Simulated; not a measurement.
# BH₄ (doublet): wave-function methods side by side at distance H1–H2 along a hydrogen transfer = 1.106 Å, cc-pVTZ, part 2 of 2

Gaussian basis; cc-pVTZ, core rule «outside noble gas», up to 1 orbitals frozen. The steps go on from the part before.

## (8) CASSCF and MRCISD+Q, 3 electrons in 3 orbitals

Input file in.yaml:

```yaml
crystal:
  periodic: [false, false, false]
  atoms:
    - {symbol: H, position_ang: [-2.236436, 0.000000, 0.000000]}
    - {symbol: H, position_ang: [-1.130436, 0.000000, 0.000000]}
    - {symbol: B, position_ang: [0.184564, 0.000000, 0.000000]}
    - {symbol: H, position_ang: [0.693637, 0.000000, 1.077008]}
    - {symbol: H, position_ang: [0.693637, 0.000000, -1.077008]}
basis:
  gaussian: {orbitals: cc-pVTZ}
magnetization: {spin_polarized: false, initial_magnetization: 1}
correlation: {method: fic_mrcisd_q, electrons: outside_noble_gas, active_space: {window: {electrons: 3, orbitals: 3}}}
```

The run is started by

```bash
dft run in.yaml --threads 2 --pin off --events-out ev --progress --plain --max-ram 16896MiB --backend cuda --devices 0, --max-vram 18GiB
```

The program printed (excerpt; [...] marks lines left out):

```text
Functional definition: HF
  name "HF"
  cite "Fock, Z. Phys. 61, 126 (1930) doi:10.1007/BF01340294"
  parent pbe
[...]
472 factors; integrals over basis functions are off by at most 1.3e-3 eV
[...]
mean field -731.02387820 eV, -26.8646320180 hartree, gradient 6.0e-6 eV, S^2 0.750000; 0 other end points of the search recorded, 0 dependent functions left out
reference -731.02387820 eV, -26.8646320180 hartree; 5, 4 occupied and 81, 82 virtual orbitals, 472 factors
state -731.55776282 eV, -26.8842519158 hartree
contracted CI cycle   1: correlation 0.00000000 eV, 0.0000000000 hartree, residual 1.73e1 eV
contracted CI cycle   2: correlation -3.38154933 eV, -0.1242696459 hartree, residual 3.19e0 eV
contracted CI cycle   3: correlation -3.49231306 eV, -0.1283401378 hartree, residual 7.19e-1 eV
contracted CI cycle   4: correlation -3.49876266 eV, -0.1285771563 hartree, residual 2.01e-1 eV
contracted CI cycle   5: correlation -3.49924057 eV, -0.1285947192 hartree, residual 6.08e-2 eV
contracted CI cycle   6: correlation -3.49929135 eV, -0.1285965851 hartree, residual 2.44e-2 eV
contracted CI cycle   7: correlation -3.49929974 eV, -0.1285968935 hartree, residual 8.63e-3 eV
contracted CI cycle   8: correlation -3.49930084 eV, -0.1285969338 hartree, residual 3.03e-3 eV
contracted CI cycle   9: correlation -3.49930097 eV, -0.1285969388 hartree, residual 1.14e-3 eV
state -731.55776282 eV, -26.8842519158 hartree; corrected -735.26405644 eV, -27.0204556944 hartree
Total energy: -735.26405644 eV, -27.0204556944 hartree
```

Run time: 1.8 s. Hardware: 1 × H100 (card shared with other runs) with 2 threads of AMD EPYC 7R13, shared host; peak host memory 0.83 GiB.

From the report: 9 determinants; active occupations 1.98, 1.00, 0.02.

## (9) CASSCF and NEVPT2, 3 electrons in 3 orbitals

in.yaml: that of step 8 with these lines changed.

```diff
@@ -11,2 +11,2 @@
 magnetization: {spin_polarized: false, initial_magnetization: 1}
-correlation: {method: fic_mrcisd_q, electrons: outside_noble_gas, active_space: {window: {electrons: 3, orbitals: 3}}}
+correlation: {method: sc_nevpt2, electrons: outside_noble_gas, active_space: {window: {electrons: 3, orbitals: 3}}}
```

Same command.

The program printed:

```text
Functional definition: HF
  name "HF"
  cite "Fock, Z. Phys. 61, 126 (1930) doi:10.1007/BF01340294"
  parent pbe
  exchange = exact_x
  correlation = 0
472 factors; integrals over basis functions are off by at most 1.3e-3 eV
mean field evaluation 1: about -730.1054 eV, gradient 1.0e1 eV
mean field evaluation 2: about -730.1044 eV, gradient 1.0e1 eV
mean field evaluation 4: about -730.9799 eV, gradient 1.2e0 eV
mean field evaluation 8: about -731.0239 eV, gradient 1.4e-3 eV
mean field -731.02387820 eV, -26.8646320180 hartree, gradient 6.0e-6 eV, S^2 0.750000; 0 other end points of the search recorded, 0 dependent functions left out
reference -731.02387820 eV, -26.8646320180 hartree; 5, 4 occupied and 81, 82 virtual orbitals, 472 factors
state -731.55776282 eV, -26.8842519158 hartree
state -731.55776282 eV, -26.8842519158 hartree; corrected -734.49314251 eV, -26.9921251299 hartree
Total energy: -734.49314251 eV, -26.9921251299 hartree
```

It took 1.3 s on 1 × H100 (card shared with other runs) with 2 threads of AMD EPYC 7R13, shared host; peak host memory 0.81 GiB.

From the report: 9 determinants; active occupations 1.98, 1.00, 0.02.

## (10) CASSCF and MRCISD+Q, 7 electrons in 8 orbitals

in.yaml: that of step 9 with these lines changed.

```diff
@@ -11,2 +11,2 @@
 magnetization: {spin_polarized: false, initial_magnetization: 1}
-correlation: {method: sc_nevpt2, electrons: outside_noble_gas, active_space: {window: {electrons: 3, orbitals: 3}}}
+correlation: {method: fic_mrcisd_q, electrons: outside_noble_gas, active_space: {window: {electrons: 7, orbitals: 8}, shells: [{species: B, l: s, shell: 2}, {species: B, l: p, shell: 2}, {species: H, l: s, shell: 1}]}}
```

The command is unchanged.

The program printed (excerpt; [...] marks lines left out):

```text
Functional definition: HF
  name "HF"
  cite "Fock, Z. Phys. 61, 126 (1930) doi:10.1007/BF01340294"
  parent pbe
[...]
1035 factors; integrals over basis functions are off by at most 2.3e-7 eV
[...]
mean field -731.02388235 eV, -26.8646321707 hartree, gradient 4.6e-6 eV, S^2 0.750000; 0 other end points of the search recorded, 0 dependent functions left out
reference -731.02388235 eV, -26.8646321707 hartree; 5, 4 occupied and 81, 82 virtual orbitals, 1035 factors
state -732.57386773 eV, -26.9215930826 hartree
contracted CI cycle   1: correlation 0.00000000 eV, 0.0000000000 hartree, residual 1.52e1 eV
contracted CI cycle   2: correlation -2.43970542 eV, -0.0896575204 hartree, residual 3.52e0 eV
contracted CI cycle   3: correlation -2.56917170 eV, -0.0944153187 hartree, residual 8.58e-1 eV
contracted CI cycle   4: correlation -2.57677295 eV, -0.0946946594 hartree, residual 2.11e-1 eV
contracted CI cycle   5: correlation -2.57725974 eV, -0.0947125484 hartree, residual 5.74e-2 eV
contracted CI cycle   6: correlation -2.57729502 eV, -0.0947138451 hartree, residual 1.61e-2 eV
contracted CI cycle   7: correlation -2.57729792 eV, -0.0947139516 hartree, residual 4.81e-3 eV
contracted CI cycle   8: correlation -2.57729819 eV, -0.0947139615 hartree, residual 1.46e-3 eV
contracted CI cycle   9: correlation -2.57729821 eV, -0.0947139623 hartree, residual 4.06e-4 eV
state -732.57386773 eV, -26.9215930826 hartree; corrected -735.25938551 eV, -27.0202840409 hartree
Total energy: -735.25938551 eV, -27.0202840409 hartree
Checks for a lower state left out: starts, orbital_swaps
```

Run time: 2.9 s. Hardware: 1 × H100 (card shared with other runs) with 2 threads of AMD EPYC 7R13, shared host; peak host memory 0.87 GiB.

From the report: 990 determinants; active occupations 1.98, 1.98, 1.97, 1.00, 0.03, 0.02, 0.02, 0.01.

## (11) CASSCF and NEVPT2, 7 electrons in 8 orbitals

in.yaml: that of step 10 with these lines changed.

```diff
@@ -11,2 +11,2 @@
 magnetization: {spin_polarized: false, initial_magnetization: 1}
-correlation: {method: fic_mrcisd_q, electrons: outside_noble_gas, active_space: {window: {electrons: 7, orbitals: 8}, shells: [{species: B, l: s, shell: 2}, {species: B, l: p, shell: 2}, {species: H, l: s, shell: 1}]}}
+correlation: {method: sc_nevpt2, electrons: outside_noble_gas, active_space: {window: {electrons: 7, orbitals: 8}, shells: [{species: B, l: s, shell: 2}, {species: B, l: p, shell: 2}, {species: H, l: s, shell: 1}]}}
```

The run is started by

```bash
dft run in.yaml --threads 1 --pin off --events-out ev --progress --plain --max-ram 2816MiB --backend cpu
```

The program printed:

```text
Functional definition: HF
  name "HF"
  cite "Fock, Z. Phys. 61, 126 (1930) doi:10.1007/BF01340294"
  parent pbe
  exchange = exact_x
  correlation = 0
1035 factors; integrals over basis functions are off by at most 2.3e-7 eV
mean field evaluation 1: about -730.1052 eV, gradient 1.0e1 eV
mean field evaluation 2: about -730.1044 eV, gradient 1.0e1 eV
mean field evaluation 4: about -730.9799 eV, gradient 1.2e0 eV
mean field evaluation 8: about -731.0239 eV, gradient 1.4e-3 eV
mean field -731.02388235 eV, -26.8646321707 hartree, gradient 4.6e-6 eV, S^2 0.750000; 0 other end points of the search recorded, 0 dependent functions left out
reference -731.02388235 eV, -26.8646321707 hartree; 5, 4 occupied and 81, 82 virtual orbitals, 1035 factors
state -732.57386773 eV, -26.9215930826 hartree
state -732.57386773 eV, -26.9215930826 hartree; corrected -734.58021266 eV, -26.9953248988 hartree
Total energy: -734.58021266 eV, -26.9953248988 hartree
Checks for a lower state left out: starts, orbital_swaps
```

Wall time 2.8 s (1 thread of AMD EPYC 7R13, shared host); peak memory 0.29 GiB.

From the report: 990 determinants; active occupations 1.98, 1.98, 1.97, 1.00, 0.03, 0.02, 0.02, 0.01.

## (12) How many determinants matter

Natural occupations of the CASSCF valence state about the gap (report; correlated orbitals 1 to 8): 1.980, 1.979, 1.973, 1.000, 0.025, 0.019, 0.016, 0.008. The count of effectively unpaired electrons, Σ n²(2 − n)², is 1.01; a single determinant of this spin has 1.

## (13) All levels against the top one

The yardstick is UCCSDT(Q), where the cluster series has nearly closed. Rows without a time come out of other runs: HF, MP2 and CCSD of CCSD(T), CCSDT of CCSDT(Q), CASSCF and MRCISD of the multireference runs. The times of RCCSD(T), UCCSD(T) include forces.

Differences are taken before rounding.

```
          method  energy from the lowest RHF (meV)  from UCCSDT(Q) (meV)         time
             RHF                               0.0               +4251.4             
             UHF                            -146.6               +4104.8             
            RMP2                           -3455.5                +795.8             
            UMP2                           -3456.6                +794.7             
           RCCSD                           -4144.0                +107.4             
           UCCSD                           -4147.5                +103.9             
        RCCSD(T)                           -4234.0                 +17.4         13 s
        UCCSD(T)                           -4233.8                 +17.6         14 s
         BCCD(T)                           -4234.0                 +17.4  1.7 s (GPU)
          RCCSDT                           -4249.3                  +2.1             
          UCCSDT                           -4249.5                  +1.9             
       RCCSDT(Q)                           -4251.2                  +0.2    5 s (GPU)
       UCCSDT(Q)                           -4251.4                     0  3.6 s (GPU)
     CASSCF pair                            -533.9               +3717.5             
     NEVPT2 pair                           -3469.3                +782.1  1.3 s (GPU)
     MRCISD pair                           -4033.2                +218.2             
   MRCISD+Q pair                           -4240.2                 +11.2  1.8 s (GPU)
  CASSCF valence                           -1550.0               +2701.4             
  NEVPT2 valence                           -3556.3                +695.0        2.8 s
  MRCISD valence                           -4127.3                +124.1             
MRCISD+Q valence                           -4235.5                 +15.9  2.9 s (GPU)
```

Some runs used a GPU and others CPU threads alone; cost is compared among the GPU runs only.

Among the levels timed on like hardware and quicker than the yardstick, those that no quicker one beats, quickest first: NEVPT2 pair (1.3 s, +782.1 meV); BCCD(T) (1.7 s, +17.4 meV); MRCISD+Q pair (1.8 s, +11.2 meV).

## (14) Summary of results

This closing draws on all 2 parts.

| quantity | value |
| --- | --- |
| UCCSDT(Q) below the RHF energy | -4.2514 eV |
| RMP2 from UCCSDT(Q) | +795.8 meV |
| UMP2 from UCCSDT(Q) | +794.7 meV |
| RCCSD from UCCSDT(Q) | +107.4 meV |
| RCCSD(T) from UCCSDT(Q) | +17.4 meV |
| UCCSD(T) from UCCSDT(Q) | +17.6 meV |
| RCCSDT(Q) from UCCSDT(Q) | +0.2 meV |
| NEVPT2 pair from UCCSDT(Q) | +782.1 meV |
| MRCISD+Q pair from UCCSDT(Q) | +11.2 meV |
| NEVPT2 valence from UCCSDT(Q) | +695.0 meV |
| levels within 1 kcal/mol (43 meV) | RCCSD(T), UCCSD(T), BCCD(T), RCCSDT, UCCSDT, RCCSDT(Q), MRCISD+Q pair, MRCISD+Q valence |
| T1 diagnostic | 0.025 |
| effectively unpaired electrons | 1.01 |

In words: RCCSD(T) lands +17.4 meV from the yardstick (0.4 % of the correlation energy). One determinant dominates. Of the multireference levels listed MRCISD+Q pair comes nearest in total energy (+11.2 meV), which doesn't show that its space is the better one. These misses are within one basis, not against nature; the frozen cores of restricted and unrestricted runs differ, which can shift their rows.

For cost: MRCISD+Q pair gets within 11.2 meV in 1.8 s, where UCCSDT(Q) took 3.6 s; the quickest level in the cost chart, NEVPT2 pair, takes 1.3 s and misses by 782.1 meV.
